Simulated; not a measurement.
# Mo, first-principles data

Mo:
```
CELL_PARAMETERS angstrom
     -1.57536     1.57536     1.57536
      1.57536    -1.57536     1.57536
      1.57536     1.57536    -1.57536
ATOMIC_POSITIONS crystal
  Mo 0.00000 0.00000 0.00000
```

Space group Im-3m (No. 229), bcc (W type); conventional cell a = b = c = 3.1507 Å, α = β = γ = 90.00°.

Method: DFT-r²SCAN with PAW potentials. Structure relaxed to zero pressure with the same functional. Other levels are named where they apply.

Cell and energy:

```yaml
volume_per_atom: 15.64 Å³
density: 10.19 g/cm³
```

Electronic structure:

```yaml
electronic_character: metallic (no gap)
Density of states at the Fermi level: 0.55 states/eV per atom (mean over ±0.08 eV)
Gap with spin–orbit coupling: none (metallic)
```

Mechanics:

```yaml
Bulk modulus (Birch–Murnaghan fit): 272 GPa
Pressure derivative B′: 4.2
Elastic constants (relaxed ions, GPa): C11 = 494, C12 = 162, C44 = 106
mechanical_stability: stable (all eigenvalues of C positive)
hill_bulk_and_shear_moduli: 273 and 127 GPa
Young's modulus: 329 GPa
Poisson's ratio: 0.30
debye_temperature_from_the_elastic_constants: 469 K
```

Measured values beside these (the calculation is for a static lattice, so differences also hold thermal and zero-point effects unless the basis says static lattice):

| quantity | measured | r²SCAN | basis and source |
|---|---|---|---|
| a (Å) | 3.141 | 3.151 | static lattice; 0 K; static lattice: zero-point anharmonic expansion removed; as given in Daniel Mejia-Rodriguez, S. B. Trickey, Physical review. B. (2018), arXiv:1807.09216 |
| B₀ (GPa) | 265 | 272 | static lattice; 0 K; zero-point energy and finite temperature contributions removed; as given in Vázquez-Parga, Fernández-Martínez, Viñes, J. Chem. Theory Comput. (2023), doi:10.1021/acs.jctc.3c00612 |
| C11 (GPa) | 478 | 494 | 0 K or low temperature; 0 K; as given in X. Gong, A. Dal Corso, The Journal of Chemical Physics (2024), arXiv:2406.16634 |
| C12 (GPa) | 160 | 162 | 0 K or low temperature; 0 K; as given in X. Gong, A. Dal Corso, The Journal of Chemical Physics (2024), arXiv:2406.16634 |
| C44 (GPa) | 112 | 106 | 0 K or low temperature; 0 K; as given in X. Gong, A. Dal Corso, The Journal of Chemical Physics (2024), arXiv:2406.16634 |

The r²SCAN relaxation kept the symmetry of its start. The run is not spin-polarised. As this level gives no gap, shear constants depend on the k-mesh and smearing (Fermi–Dirac, 0.1 eV here). Spin–orbit coupling is left out wherever it is not named.

Potentials: the earlier of the program's two PAW sets. The files were generated under PBE; for other functionals the program regenerates the frozen cores, and for LDA and PBEsol the local potential too.
